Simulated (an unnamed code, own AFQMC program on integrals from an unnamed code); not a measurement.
**C₂H₄O+ (doublet): AFQMC on the coupled-cluster ladder as a vertical ion, def2-TZVP**

Aim: compute C₂H₄O+ (doublet) with auxiliary-field quantum Monte Carlo on the same integrals as coupled cluster, and set the energies side by side.

The runs use the unnamed code, Gaussian basis, and an in-house AFQMC program on its integrals; all values are calculated; def2-TZVP, frozen cores.

To be run: PBE (unrestricted); r2SCAN (unrestricted); PBE0 (unrestricted); B3LYP (unrestricted); CCSD(T) on UHF; wB97M-V (unrestricted); CCSD(T) on UHF; B2PLYP (unrestricted); CCSD(T) on UHF; Phaseless AFQMC, CISD trial on UHF.

**1. The geometry**

The geometry is that of the parent species, a PBE0/def2-SVP stationary point (not a proven minimum); the ion is not relaxed.

7 atoms, charge 1, spin multiplicity 2.

Atoms are counted from 1 here; the program's logs count them from 0.

Bond lengths: C1–C2 1.498 Å, C1–H4 1.102 Å, C1–H5 1.098 Å, C1–H6 1.102 Å, C2–O3 1.201 Å, C2–H7 1.124 Å. Angles: C2–C1–H4 109.7°, C2–C1–H5 110.6°, C2–C1–H6 109.7°, H4–C1–H5 110.1°, H4–C1–H6 106.5°, H5–C1–H6 110.1°, C1–C2–O3 124.9°, C1–C2–H7 114.6°, O3–C2–H7 120.5°.

**2. PBE (unrestricted)**

File in.yaml:

```yaml
crystal:
  periodic: [false, false, false]
  atoms:
    - {symbol: C, position_ang: [-0.501721, 0.318527, -0.253481]}
    - {symbol: C, position_ang: [0.673558, -0.424675, 0.304469]}
    - {symbol: O, position_ang: [1.564079, -0.893834, -0.350639]}
    - {symbol: H, position_ang: [-1.435963, -0.183850, 0.046767]}
    - {symbol: H, position_ang: [-0.437830, 0.375038, -1.348040]}
    - {symbol: H, position_ang: [-0.538623, 1.332666, 0.177246]}
    - {symbol: H, position_ang: [0.676499, -0.523872, 1.423679]}
basis:
  gaussian: {orbitals: def2-TZVP}
total_charge: 1
magnetization: {spin_polarized: true, initial_magnetization: 1}
hamiltonian: {xc: {name: PBE}}
output: {orbitals: {seedname: orbitals}}
```

Command:

```
> dft run in.yaml --threads 1 --pin off --events-out ev --progress --plain --max-ram 8192MiB --backend cpu
```

Standard output:

```text
Functional definition: PBE
  name "PBE"
  cite "Perdew, Burke & Ernzerhof, Phys. Rev. Lett. 77, 3865 (1996) doi:10.1103/PhysRevLett.77.3865"
  parent pbe
  parameter kappa = 0.804
  parameter beta = 0.06672455060314922
  exchange = pbe_x(kappa = kappa, mu = beta*pi^2/3)
  correlation = pbe_c(beta = beta)
687 factors; their error is unknown
mean field evaluation 1: about -4160.7451 eV, gradient 5.4e1 eV
mean field evaluation 2: about -4146.9120 eV, gradient 7.6e1 eV
mean field evaluation 4: about -4172.3506 eV, gradient 7.7e0 eV
mean field evaluation 8: about -4172.5905 eV, gradient 2.5e-1 eV
mean field evaluation 16: about -4172.5680 eV, gradient 6.2e-4 eV
mean field -4172.56799969 eV, -153.3390457205 hartree, gradient 1.1e-5 eV, S^2 0.754086; 0 other end points of the search recorded, 0 dependent functions left out
reference -4172.56802941 eV, -153.3390468128 hartree; 12, 11 occupied and 105, 106 virtual orbitals, 687 factors
Total energy: -4172.56802941 eV, -153.3390468128 hartree
```

Run time: 1.8 s. Hardware: 1 thread of AMD EPYC 7R13 (Zen 3), shared host; peak memory 2.1 GiB.

From the report: ⟨S²⟩ of the determinant 0.754 (pure doublet: 0.75).

**3. r2SCAN (unrestricted)**

in.yaml: that of step 2 with these lines changed.

```diff
@@ -14,3 +14,2 @@
 magnetization: {spin_polarized: true, initial_magnetization: 1}
-hamiltonian: {xc: {name: PBE}}
-output: {orbitals: {seedname: orbitals}}
+hamiltonian: {xc: {name: r2SCAN}}
```

The command is unchanged.

Standard output:

```text
Functional definition: r2SCAN
  name "r2SCAN"
  cite "Furness, Kaplan, Ning, Perdew & Sun, J. Phys. Chem. Lett. 11, 8208 (2020) doi:10.1021/acs.jpclett.0c02405"
  cite "Furness, Kaplan, Ning, Perdew & Sun, J. Phys. Chem. Lett. 11, 9248 (2020) doi:10.1021/acs.jpclett.0c03077"
  parent r2scan
  parameter k0 = 0.174
  parameter k1 = 0.065
  parameter a1 = 4.9479
  exchange = r2scan_x(k0 = k0, k1 = k1, a1 = a1)
  correlation = r2scan_c
687 factors; their error is unknown
mean field evaluation 1: about -4165.3318 eV, gradient 5.0e1 eV
mean field evaluation 2: about -4157.1621 eV, gradient 6.6e1 eV
mean field evaluation 4: about -4175.1526 eV, gradient 5.4e0 eV
mean field evaluation 8: about -4175.2793 eV, gradient 2.7e-1 eV
mean field evaluation 16: about -4175.2558 eV, gradient 6.5e-4 eV
mean field -4175.25581654 eV, -153.4378211676 hartree, gradient 3.1e-5 eV, S^2 0.758965; 0 other end points of the search recorded, 0 dependent functions left out
reference -4175.25582619 eV, -153.4378215226 hartree; 12, 11 occupied and 105, 106 virtual orbitals, 687 factors
Total energy: -4175.25582619 eV, -153.4378215226 hartree
```

It took 3.6 s on 1 thread of AMD EPYC 7R13 (Zen 3), shared host; peak memory 2.1 GiB.

From the report: ⟨S²⟩ of the determinant 0.759 (pure doublet: 0.75).

**4. PBE0 (unrestricted)**

in.yaml: that of step 3 with these lines changed.

```diff
@@ -14,2 +14,3 @@
 magnetization: {spin_polarized: true, initial_magnetization: 1}
-hamiltonian: {xc: {name: r2SCAN}}
+hamiltonian: {xc: {name: PBE0}}
+output: {orbitals: {seedname: orbitals}}
```

The command is unchanged.

Standard output:

```text
Functional definition: PBE0
  name "PBE0"
  cite "Adamo & Barone, J. Chem. Phys. 110, 6158 (1999) doi:10.1063/1.478522"
  cite "Perdew, Burke & Ernzerhof, Phys. Rev. Lett. 77, 3865 (1996) doi:10.1103/PhysRevLett.77.3865"
  parent pbe
  parameter a = 0.25
  parameter kappa = 0.804
  parameter beta = 0.06672455060314922
  exchange = (1 - a)*pbe_x(kappa = kappa, mu = beta*pi^2/3) + a*exact_x
  correlation = pbe_c(beta = beta)
687 factors; their error is unknown
mean field evaluation 1: about -4164.3396 eV, gradient 4.6e1 eV
mean field evaluation 2: about -4159.8117 eV, gradient 5.7e1 eV
mean field evaluation 4: about -4172.5959 eV, gradient 3.9e0 eV
mean field evaluation 8: about -4172.6731 eV, gradient 1.6e-1 eV
mean field evaluation 16: about -4172.6706 eV, gradient 2.7e-4 eV
mean field -4172.67063907 eV, -153.3428176482 hartree, gradient 7.6e-5 eV, S^2 0.758280; 0 other end points of the search recorded, 0 dependent functions left out
reference -4172.67066116 eV, -153.3428184599 hartree; 12, 11 occupied and 105, 106 virtual orbitals, 687 factors
Total energy: -4172.67066116 eV, -153.3428184599 hartree
```

Run time: 2.1 s. Hardware: 1 thread of AMD EPYC 7R13 (Zen 3), shared host; peak memory 2.1 GiB.

From the report: ⟨S²⟩ of the determinant 0.758 (pure doublet: 0.75).

**5. B3LYP (unrestricted)**

in.yaml: that of step 4 with these lines changed.

```diff
@@ -14,3 +14,2 @@
 magnetization: {spin_polarized: true, initial_magnetization: 1}
-hamiltonian: {xc: {name: PBE0}}
-output: {orbitals: {seedname: orbitals}}
+hamiltonian: {xc: {name: B3LYP}}
```

The command is unchanged.

Standard output, cut to the lines that bear on the results:

```text
Functional definition: B3LYP
  name "B3LYP"
  cite "Stephens, Devlin, Chabalowski & Frisch, J. Phys. Chem. 98, 11623 (1994) doi:10.1021/j100096a001"
  cite "Becke, Phys. Rev. A 38, 3098 (1988) doi:10.1103/PhysRevA.38.3098"
  cite "Lee, Yang & Parr, Phys. Rev. B 37, 785 (1988) doi:10.1103/PhysRevB.37.785"
  cite "Vosko, Wilk & Nusair, Can. J. Phys. 58, 1200 (1980) doi:10.1139/p80-159"
[...]
687 factors; their error is unknown
[...]
mean field -4177.62140783 eV, -153.5247550444 hartree, gradient 7.7e-5 eV, S^2 0.756981; 0 other end points of the search recorded, 0 dependent functions left out
reference -4177.62160068 eV, -153.5247621314 hartree; 12, 11 occupied and 105, 106 virtual orbitals, 687 factors
Total energy: -4177.62160068 eV, -153.5247621314 hartree
```

Wall time 2.1 s (1 thread of AMD EPYC 7R13 (Zen 3), shared host); peak memory 2.1 GiB.

From the report: ⟨S²⟩ of the determinant 0.757 (pure doublet: 0.75).

**6. CCSD(T) on UHF**

in.yaml: that of step 5 with these lines changed.

```diff
@@ -14,2 +14,2 @@
 magnetization: {spin_polarized: true, initial_magnetization: 1}
-hamiltonian: {xc: {name: B3LYP}}
+correlation: {method: ccsd_t, electrons: outside_noble_gas, hamiltonian_folder: ham}
```

Command:

```
> dft run in.yaml --threads 1 --pin off --events-out ev --progress --plain --max-ram 24576MiB --backend cuda --devices 0, --max-vram 18GiB
```

Standard output, cut to the lines that bear on the results:

```text
Functional definition: HF
  name "HF"
  cite "Fock, Z. Phys. 61, 126 (1930) doi:10.1007/BF01340294"
  parent pbe
[...]
802 factors; integrals over basis functions are off by at most 1.4e-3 eV
[...]
mean field -4153.92420599 eV, -152.6538989391 hartree, gradient 4.4e-6 eV, S^2 0.777254; 3 other end points of the search recorded, 0 dependent functions left out
determinant -4153.92420599 eV, -152.6538989391 hartree, with singles and doubles -4168.41004241 eV, -153.1862436087 hartree
determinant -4151.22784250 eV, -152.5548094085 hartree, with singles and doubles -4165.29211001 eV, -153.0716617063 hartree
3 core orbitals not correlated: weight in the atoms' cores, before any rotation towards them, 1.000 or more for the frozen orbitals, at most 0.000 for the correlated occupied ones
reference -4153.92420599 eV, -152.6538989391 hartree; 9, 8 occupied and 105, 106 virtual orbitals, 802 factors
second order -13.29953893 eV of doubles, -0.00000000 eV of singles
cycle   1  -14.36929561 eV  change    -1.2e0 eV  update   2.3e-2
[...]
cycle  10  -14.41652357 eV  change   -1.4e-6 eV  update   1.7e-5
perturbative correction -0.57489934 eV, -0.0211271612 hartree
Total energy: -4168.91562890 eV, -153.2048235697 hartree
```

Wall time 10 s (1 × NVIDIA H100 80GB HBM3 with 1 thread of AMD EPYC 7R13 (Zen 3), shared host); peak host memory 2.1 GiB.

From the report: ⟨S²⟩ of the determinant 0.777 (pure doublet: 0.75); correlation -14.9914 eV; T1 0.033; largest double amplitude 0.07.

This run also writes the integrals to the folder ham.

**7. wB97M-V (unrestricted)**

in.yaml: that of step 6 with these lines changed.

```diff
@@ -14,2 +14,3 @@
 magnetization: {spin_polarized: true, initial_magnetization: 1}
-correlation: {method: ccsd_t, electrons: outside_noble_gas, hamiltonian_folder: ham}
+hamiltonian: {xc: {name: wB97M-V}}
+output: {orbitals: {seedname: orbitals}}
```

Command:

```
> dft run in.yaml --threads 1 --pin off --events-out ev --progress --plain --max-ram 8192MiB --backend cpu
```

Standard output, cut to the lines that bear on the results:

```text
Functional definition: wB97M-V
  name "wB97M-V"
  cite "Mardirossian & Head-Gordon, J. Chem. Phys. 144, 214110 (2016) doi:10.1063/1.4952647"
  cite "Becke, J. Chem. Phys. 107, 8554 (1997) doi:10.1063/1.475007"
  cite "Vydrov & Van Voorhis, J. Chem. Phys. 133, 244103 (2010) doi:10.1063/1.3521275"
  # Of w^i u^j: cxij and so on, Table III.
[...]
  gx(w, u) = 1 - cx + cx01*u + cx10*w
  gss(w, u) = css00 + css04*u^4 + css10*w + css20*w^2 + css43*w^4*u^3
  gos(w, u) = cos00 + cos10*w + (cos20 + cos21*u)*w^2 + (cos60 + cos61*u)*w^6
[...]
      + integral(e_c_pw_mod_opposite_spin*gos(b97_w_opposite, b97_u_opposite)) + vv10(b, c)
687 factors; their error is unknown
189 factors; integrals over basis functions are off by at most 1.1e-5 eV
[...]
mean field -4175.64562576 eV, -153.4521463924 hartree, gradient 2.2e-5 eV, S^2 0.757558; 0 other end points of the search recorded, 0 dependent functions left out
reference -4175.64566029 eV, -153.4521476612 hartree; 12, 11 occupied and 105, 106 virtual orbitals, 687 factors
Total energy: -4175.64566029 eV, -153.4521476612 hartree
```

It took 7.5 s on 1 thread of AMD EPYC 7R13 (Zen 3), shared host; peak memory 2.1 GiB.

From the report: ⟨S²⟩ of the determinant 0.758 (pure doublet: 0.75).

**8. CCSD(T) on UHF**

in.yaml: that of step 7 with these lines changed.

```diff
@@ -11,6 +11,5 @@
 basis:
-  gaussian: {orbitals: def2-TZVP}
+  gaussian: {orbitals: def2-TZVPP}
 total_charge: 1
 magnetization: {spin_polarized: true, initial_magnetization: 1}
-hamiltonian: {xc: {name: wB97M-V}}
-output: {orbitals: {seedname: orbitals}}
+correlation: {method: ccsd_t, electrons: outside_noble_gas}
```

Command:

```
> dft run in.yaml --threads 1 --pin off --events-out ev --progress --plain --max-ram 24576MiB --backend cuda --devices 0, --max-vram 18GiB
```

Standard output, cut to the lines that bear on the results:

```text
Functional definition: HF
  name "HF"
  cite "Fock, Z. Phys. 61, 126 (1930) doi:10.1007/BF01340294"
  parent pbe
[...]
891 factors; integrals over basis functions are off by at most 1.1e-3 eV
[...]
mean field -4153.96455617 eV, -152.6553817810 hartree, gradient 4.6e-6 eV, S^2 0.777249; 3 other end points of the search recorded, 0 dependent functions left out
determinant -4153.96455617 eV, -152.6553817810 hartree, with singles and doubles -4168.72151772 eV, -153.1976901154 hartree
determinant -4151.26898173 eV, -152.5563212473 hartree, with singles and doubles -4165.60839365 eV, -153.0832849158 hartree
3 core orbitals not correlated: weight in the atoms' cores, before any rotation towards them, 1.000 or more for the frozen orbitals, at most 0.000 for the correlated occupied ones
reference -4153.96455617 eV, -152.6553817810 hartree; 9, 8 occupied and 137, 138 virtual orbitals, 891 factors
second order -13.55992308 eV of doubles, -0.00000000 eV of singles
cycle   1  -14.58899974 eV  change    -1.3e0 eV  update   2.4e-2
[...]
cycle  10  -14.63618558 eV  change    1.9e-6 eV  update   1.7e-5
perturbative correction -0.58741887 eV, -0.0215872455 hartree
Total energy: -4169.18816062 eV, -153.2148389256 hartree
```

Run time: 11 s. Hardware: 1 × NVIDIA H100 80GB HBM3 with 1 thread of AMD EPYC 7R13 (Zen 3), shared host; peak host memory 2.1 GiB.

From the report: ⟨S²⟩ of the determinant 0.777 (pure doublet: 0.75); correlation -15.2236 eV; T1 0.033; largest double amplitude 0.07.

**9. B2PLYP (unrestricted)**

in.yaml: that of step 8 with these lines changed.

```diff
@@ -11,5 +11,6 @@
 basis:
-  gaussian: {orbitals: def2-TZVPP}
+  gaussian: {orbitals: def2-TZVP}
 total_charge: 1
 magnetization: {spin_polarized: true, initial_magnetization: 1}
-correlation: {method: ccsd_t, electrons: outside_noble_gas}
+hamiltonian: {xc: {name: B2PLYP}}
+correlation: {electrons: outside_noble_gas}
```

Command:

```
> dft run in.yaml --threads 1 --pin off --events-out ev --progress --plain --max-ram 8192MiB --backend cpu
```

Standard output, cut to the lines that bear on the results:

```text
Functional definition: B2PLYP
  name "B2PLYP"
  cite "Grimme, J. Chem. Phys. 124, 034108 (2006) doi:10.1063/1.2148954"
  cite "Becke, Phys. Rev. A 38, 3098 (1988) doi:10.1103/PhysRevA.38.3098"
  cite "Lee, Yang & Parr, Phys. Rev. B 37, 785 (1988) doi:10.1103/PhysRevB.37.785"
[...]
802 factors; integrals over basis functions are off by at most 1.4e-3 eV
[...]
mean field -4169.51564583 eV, -153.2268737850 hartree, gradient 6.6e-6 eV, S^2 0.764140; 0 other end points of the search recorded, 0 dependent functions left out
3 core orbitals not correlated: weight in the atoms' cores, before any rotation towards them, 1.000 or more for the frozen orbitals, at most 0.000 for the correlated occupied ones
reference -4169.51576736 eV, -153.2268782512 hartree; 9, 8 occupied and 105, 106 virtual orbitals, 802 factors
second order -16.67252179 eV of doubles, -0.00000000 eV of singles
Total energy: -4174.01734824 eV, -153.3923082974 hartree
```

Run time: 3.3 s. Hardware: 1 thread of AMD EPYC 7R13 (Zen 3), shared host; peak memory 2.1 GiB.

From the report: ⟨S²⟩ of the determinant 0.764 (pure doublet: 0.75).

**10. CCSD(T) on UHF**

in.yaml: that of step 9 with these lines changed.

```diff
@@ -11,6 +11,5 @@
 basis:
-  gaussian: {orbitals: def2-TZVP}
+  gaussian: {orbitals: "def2-QZVPP.json"}
 total_charge: 1
 magnetization: {spin_polarized: true, initial_magnetization: 1}
-hamiltonian: {xc: {name: B2PLYP}}
-correlation: {electrons: outside_noble_gas}
+correlation: {method: ccsd_t, electrons: outside_noble_gas}
```

Command:

```
> dft run in.yaml --threads 1 --pin off --events-out ev --progress --plain --max-ram 24576MiB --backend cuda --devices 0, --max-vram 18GiB
```

Standard output, cut to the lines that bear on the results:

```text
Functional definition: HF
  name "HF"
  cite "Fock, Z. Phys. 61, 126 (1930) doi:10.1007/BF01340294"
  parent pbe
[...]
1752 factors; integrals over basis functions are off by at most 1.1e-3 eV
[...]
mean field -4154.15938899 eV, -152.6625417549 hartree, gradient 2.3e-6 eV, S^2 0.777370; 3 other end points of the search recorded, 0 dependent functions left out
determinant -4154.15938899 eV, -152.6625417549 hartree, with singles and doubles -4169.91901515 eV, -153.2416973342 hartree
determinant -4151.46844170 eV, -152.5636512661 hartree, with singles and doubles -4166.82012706 eV, -153.1278152973 hartree
3 core orbitals not correlated: weight in the atoms' cores, before any rotation towards them, 1.000 or more for the frozen orbitals, at most 0.000 for the correlated occupied ones
reference -4154.15938899 eV, -152.6625417549 hartree; 9, 8 occupied and 279, 280 virtual orbitals, 1752 factors
second order -14.54558479 eV of doubles, -0.00000000 eV of singles
cycle   1  -15.40068804 eV  change    -1.7e0 eV  update   2.6e-2
[...]
cycle  11  -15.46712848 eV  change   -1.0e-5 eV  update   1.0e-5
perturbative correction -0.64935238 eV, -0.0238632597 hartree
Total energy: -4170.27586985 eV, -153.2548115023 hartree
```

It took 18 s on 1 × NVIDIA H100 80GB HBM3 with 1 thread of AMD EPYC 7R13 (Zen 3), shared host; peak host memory 2.1 GiB.

From the report: ⟨S²⟩ of the determinant 0.777 (pure doublet: 0.75); correlation -16.1165 eV; T1 0.033; largest double amplitude 0.07.

**11. Phaseless AFQMC, CISD trial on UHF**

It reads the integrals that the CCSD(T) run on this determinant wrote.

Command:

```
> afqmc ham --method phaseless --trial cisd --walkers 1000 --populations 20 --least-time 60 --time-step 0.005 --steps-per-block 50 --equilibration-blocks 28 --max-blocks 4000 --target-error 0.00024 --factor-cut 1e-05 --start spin_pure --seed 3257 --release-times 0.24,0.51,0.99,1.5 --release-step 0.03 --release-every 4 --taylor-order 6
```

Standard output:

```text
orbitals 114  electrons 9 8  factors 802 of 802
reference energy -152.65389894 Eh
CCSD correlation -0.52979744 Eh in 15 cycles, weight of the determinant in the CISD state 0.8218
energy of the start -153.181628 Eh
 block  time / (1/Eh)  mean weight  energy / Eh
     1     0.250  0.9996  -153.176214
     2     0.500  0.9993  -153.186051
     3     0.750  1.0012  -153.194337
     4     1.000  0.9992  -153.198876
     5     1.250  1.0005  -153.202532
     6     1.500  1.0003  -153.199500
     7     1.750  1.0006  -153.202371
     8     2.000  1.0000  -153.201935
     9     2.250  1.0000  -153.202968
    10     2.500  1.0005  -153.204091
    11     2.750  0.9999  -153.206800
    16     4.000  0.9997  -153.205672
    21     5.250  1.0008  -153.206703
    26     6.500  0.9992  -153.206705
    31     7.750  1.0004  -153.207382
    36     9.000  1.0000  -153.209285
    41    10.250  1.0002  -153.203133
    46    11.500  0.9996  -153.204828
    51    12.750  0.9999  -153.202445
    56    14.000  1.0002  -153.204255
    61    15.250  1.0009  -153.208145
    66    16.500  1.0013  -153.209377
    71    17.750  0.9997  -153.202357
    76    19.000  1.0005  -153.205859
    81    20.250  0.9998  -153.205310
    86    21.500  1.0010  -153.205792
    91    22.750  0.9991  -153.207678
    96    24.000  0.9997  -153.206703
   101    25.250  0.9998  -153.208329
   106    26.500  1.0004  -153.210880
   111    27.750  1.0000  -153.206587
   116    29.000  0.9995  -153.207095
   121    30.250  0.9997  -153.203626
   126    31.500  1.0001  -153.206227
   131    32.750  1.0007  -153.210190
   136    34.000  0.9993  -153.210234
   141    35.250  1.0009  -153.205223
   146    36.500  1.0002  -153.205692
   151    37.750  0.9988  -153.204259
   156    39.000  0.9990  -153.203730
   161    40.250  1.0006  -153.211571
   166    41.500  1.0005  -153.208644
   171    42.750  0.9991  -153.212838
   176    44.000  1.0001  -153.210642
   181    45.250  0.9985  -153.205782
   186    46.500  1.0021  -153.204914
   191    47.750  0.9997  -153.204957
   196    49.000  1.0002  -153.202602
   201    50.250  1.0001  -153.205310
   206    51.500  1.0007  -153.205344
   211    52.750  0.9993  -153.207252
   216    54.000  0.9998  -153.206376
   221    55.250  0.9994  -153.208706
error from the spread of 20 populations
released: time / (1/Eh)  energy / Eh  error  mean overlap
  0.24  -153.206662  0.000299  0.9994
  0.51  -153.206974  0.000372  1.0002
  0.99  -153.207163  0.000514  0.9903
  1.50  -153.207362  0.000570  0.9902
energy -153.206392 +/- 0.000359 Eh
```

Hardware: 1 × NVIDIA H100 80GB HBM3 with 2 threads of AMD EPYC 7R13 (Zen 3), shared host.

Energy -4168.9583 ± 0.0098 eV. Caveats: constraint bias not in the error.

**12. AFQMC on the ladder**

On the UHF determinant, counted from CCSD(T) (a yardstick, not exact):

| level | energy (eV) | from CCSD(T) (kcal/mol) | statistical error (kcal/mol) |
| --- | --- | --- | --- |
| HF | -4153.9242 | +345.71 |  |
| MP2 | -4167.2237 | +39.02 |  |
| CCSD | -4168.3407 | +13.26 |  |
| CCSD(T) | -4168.9156 | 0.00 |  |
| Phaseless AFQMC, CISD trial, step 0.005, 1000 walkers | -4168.9583 | -0.98 | 0.23 |

The functionals' totals stand on their own zeros and serve differences with other points: PBE -4172.568 eV; r2SCAN -4175.256 eV; PBE0 -4172.671 eV; B3LYP -4177.622 eV; wB97M-V -4175.646 eV; B2PLYP -4174.017 eV.

**13. What came out**

| quantity | value |
| --- | --- |
| Phaseless AFQMC, CISD trial on UHF from CCSD(T) | -0.98 ± 0.23 kcal/mol |

**Reading.** On UHF the phaseless walk with the CISD trial lies -0.98 kcal/mol from CCSD(T), 4 times its error bar. Error bars are statistical and leave out the constraint, the time step and what remains of the start.
